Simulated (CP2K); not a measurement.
# PN (phosphorus nitride) at MNDOD

What is the vertical singlet–triplet gap of PN (phosphorus nitride) at MNDOD? 

The results are computed with CP2K 2026.2.

3 further runs of the same task are left out: 3 set aside as unsound or not needed.

**Measured values to compare with.**

From NIST CCCBDB, for the gas: dipole moment 2.75 D.

The runs below are set against these values where they give the same quantity.

### Step 1. The molecule

PN: 2 atoms, total charge 0, spin state singlet. SMILES: `N#P`. Geometry: the measured bond length.

Bond lengths: N1–P2 1.491 Å.

### Step 2. The energy at MNDOD

File molecule.xyz:

```xyz
2

N      0.000000     0.000000     0.000000
P      0.000000     0.000000     1.490866
```

File qs.inp:

```
&GLOBAL
  PROJECT_NAME qs
  RUN_TYPE ENERGY
  PRINT_LEVEL MEDIUM
&END GLOBAL

&FORCE_EVAL
  METHOD QUICKSTEP
  &DFT
    &QS
      METHOD MNDOD
      EPS_DEFAULT 1.0E-10
      &SE
        &COULOMB
          CUTOFF [angstrom] 50
          RC_RANGE [angstrom] 0
        &END COULOMB
        &EXCHANGE
          CUTOFF [angstrom] 50
          RC_RANGE [angstrom] 0
        &END EXCHANGE
      &END SE
    &END QS
    &POISSON
      PERIODIC NONE
      POISSON_SOLVER ANALYTIC
    &END POISSON
    &SCF
      SCF_GUESS ATOMIC
      EPS_SCF 1.0E-06
      MAX_SCF 100
      ADDED_MOS 8
      &DIAGONALIZATION
        ALGORITHM STANDARD
      &END DIAGONALIZATION
      &MIXING
        METHOD DIRECT_P_MIXING
        ALPHA 0.4
      &END MIXING
    &END SCF
    &PRINT
      &MOMENTS
        PERIODIC F
        REFERENCE COM
        MAX_MOMENT 1
      &END MOMENTS
      &MO ON
        ENERGIES T
        OCCUPATION_NUMBERS T
        NDIGITS 6
        &EACH
          QS_SCF 0
        &END EACH
        ADD_LAST NUMERIC
      &END MO
      &HIRSHFELD OFF
      &END HIRSHFELD
    &END PRINT
  &END DFT
  &SUBSYS
    &CELL
      ABC 8 8 9.5
      PERIODIC NONE
    &END CELL
    &TOPOLOGY
      COORD_FILE_NAME molecule.xyz
      COORD_FILE_FORMAT XYZ
      &CENTER_COORDINATES
      &END CENTER_COORDINATES
    &END TOPOLOGY
  &END SUBSYS
&END FORCE_EVAL
```

Command:

```bash
OMP_NUM_THREADS=1 cp2k.psmp -i qs.inp -o qs.out
```

Log:

```text
CP2K| version string:                                       CP2K version 2026.2
[...]
 GLOBAL| Method name                                                        CP2K
[...]
 GLOBAL| Run type                                                         ENERGY
[...]
                             - Atoms:                                          2
[...]
                             - Spherical basis functions:                     13
[...]
 Number of electrons:                                                         10
[...]
     1 P_Mix/Diag. 0.40E+00    0.0     0.88029208       -10.4471417995 -1.04E+01
[...]
    14 DIIS/Diag.  0.17E-06    0.0     0.00000053       -12.4875823001 -1.28E-11
  *** SCF run converged in    14 steps ***
  Core-core repulsion energy [eV]:                            205.49034831717336
  Core Hamiltonian energy [eV]:                              -552.27768058383845
  Two-electron integral energy [eV]:                           13.96587371425933
  Electronic energy [eV]:                                    -545.29474372670882
  Total energy [eV]:                                         -339.80439540953540
  Atomic reference energy [eV]:                               342.14402163854697
  Heat of formation [kcal/mol]:                                53.95306683757789
[...]
 SE_DIPOLE| Moment [Debye]         -0.00000000       0.00000000      -2.71312123
 SE_DIPOLE| Derivative [a.u.]       0.00000000       0.00000000       0.00000000
 ENERGY| Total FORCE_EVAL ( QS ) energy [hartree]            -12.487582300143222
[...]
```

It took 0.84 s on 1 thread of Intel Xeon 6975P-C (Granite Rapids), shared host; peak memory 0.19 GiB.

### Step 3. The triplet, same level

molecule.xyz is that of step 2.

File gas.inp:

```
&GLOBAL
 PROJECT gas
 RUN_TYPE ENERGY
 PRINT_LEVEL MEDIUM
&END GLOBAL
&FORCE_EVAL
 METHOD QS
 &DFT
  CHARGE 0
  MULTIPLICITY 3
  UKS T
  &QS
   METHOD MNDOD
   EPS_DEFAULT 1.0E-10
   &SE
    &COULOMB
     CUTOFF [angstrom] 50
     RC_RANGE [angstrom] 0
    &END COULOMB
    &EXCHANGE
     CUTOFF [angstrom] 50
     RC_RANGE [angstrom] 0
    &END EXCHANGE
   &END SE
  &END QS
  &POISSON
   PERIODIC NONE
   POISSON_SOLVER ANALYTIC
  &END POISSON
  &SCF
   SCF_GUESS ATOMIC
   EPS_SCF 1.0E-06
   MAX_SCF 100
   ADDED_MOS 8
   &DIAGONALIZATION
    ALGORITHM STANDARD
   &END DIAGONALIZATION
   &MIXING
    METHOD DIRECT_P_MIXING
    ALPHA 0.4
   &END MIXING
  &END SCF
  &PRINT
   &MOMENTS
    PERIODIC F
    REFERENCE COM
    MAX_MOMENT 1
   &END MOMENTS
   &MO ON
    ENERGIES T
    OCCUPATION_NUMBERS T
    NDIGITS 6
    &EACH
     QS_SCF 0
    &END EACH
    ADD_LAST NUMERIC
   &END MO
   &HIRSHFELD OFF
   &END HIRSHFELD
  &END PRINT
 &END DFT
 &SUBSYS
  &CELL
   ABC [angstrom] 8 8 9.5
   PERIODIC NONE
  &END CELL
  &TOPOLOGY
   COORD_FILE_NAME molecule.xyz
   COORD_FILE_FORMAT XYZ
   &CENTER_COORDINATES
   &END CENTER_COORDINATES
  &END TOPOLOGY
 &END SUBSYS
&END FORCE_EVAL
```

Command:

```bash
OMP_NUM_THREADS=1 cp2k.psmp -i gas.inp > gas.out 2>&1
```

Log:

```text
CP2K| version string:                                       CP2K version 2026.2
[...]
 GLOBAL| Method name                                                        CP2K
[...]
 GLOBAL| Run type                                                         ENERGY
[...]
 *** WARNING in qs_environment.F:2210 :: More added MOs requested than     ***
 *** available. The full set of unoccupied MOs will be used. Use           ***
 *** 'ADDED_MOS -1' to always use all available MOs and to get rid of this ***
[...]
                             - Atoms:                                          2
[...]
                             - Spherical basis functions:                     13
[...]
 Number of electrons:                                                          6
[...]
     1 P_Mix/Diag. 0.40E+00    0.0     0.51571962       -10.4471417995 -1.04E+01
[...]
    26 DIIS/Diag.  0.47E-06    0.0     0.00000097       -12.3836311957  2.95E-12
  *** SCF run converged in    26 steps ***
  Core-core repulsion energy [eV]:                            205.49034831717336
  Core Hamiltonian energy [eV]:                              -546.57264298832547
  Two-electron integral energy [eV]:                            8.21310533566977
  Electronic energy [eV]:                                    -542.46609032049048
  Total energy [eV]:                                         -336.97574200331718
  Atomic reference energy [eV]:                               342.14402163854697
  Heat of formation [kcal/mol]:                               119.18336917972175
[...]
 SE_DIPOLE| Moment [Debye]         -0.00000000       0.00000000      -3.84888039
 SE_DIPOLE| Derivative [a.u.]       0.00000000       0.00000000       0.00000000
 ENERGY| Total FORCE_EVAL ( QS ) energy [hartree]            -12.383631195666899
[...]
```

It took 0.88 s on 1 thread of Intel Xeon 6975P-C (Granite Rapids), shared host; peak memory 0.19 GiB.

### Step 4. What came out

Level: MNDOD.

| quantity | value |
| --- | --- |
| singlet: total energy | -12.48758 Eh |
| singlet: dipole moment | 2.71 D |
| singlet: HOMO energy | -11.18 eV |
| singlet: LUMO energy | -0.41 eV |
| singlet: HOMO–LUMO gap | 10.77 eV |
| singlet: heat of formation | 54.0 kcal/mol |
| triplet: total energy | -12.38363 Eh |
| triplet: dipole moment | 3.85 D |
| triplet: HOMO energy (highest over α and β) | -8.42 eV |
| triplet: LUMO energy (lowest over α and β) | -3.13 eV |
| triplet: heat of formation | 119.2 kcal/mol |
| vertical energy of the triplet above the singlet | 2.829 eV |

In words: At this shape the triplet lies 2.83 eV (65 kcal/mol) above the singlet. Experiment gives 2.75 D for the dipole moment (NIST CCCBDB), so the computed value is 0.04 D (1.3 %) too low.
